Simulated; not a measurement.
According to r²SCAN in a plane-wave PAW code, HfO$_{2}$ in the monoclinic phase (P2_1/c; Hf on 4e, O on 4e, O on 4e) relaxes to a = 5.115 Å, b = 5.181 Å, c = 5.298 Å, β = 99.5°. Its formation energy from the elements is -3.77 eV/atom, with no fitted shifts.

The Kohn–Sham gap is 4.60 eV (indirect).

Measured, for comparison: gap (eV) 5.70 [temperature not stated; as given in Kamal Choudhary, Qin Zhang, Andrew C.E. Reid et al., Scientific Data (2018), arXiv:1804.01032] against 4.60 (no spin–orbit coupling). The calculation is for a static lattice.

The cell was relaxed with r²SCAN under the symmetry of its start. No spin polarisation was allowed. The references are the lowest solids computed at this level, not always the standard phases (solids in place of the gases). Scalar-relativistic: spin–orbit coupling is off unless named, which matters more the heavier the elements.

Potentials: the earlier of the program's two PAW sets. The files were generated under PBE; for other functionals the program regenerates the frozen cores, and for LDA and PBEsol the local potential too.
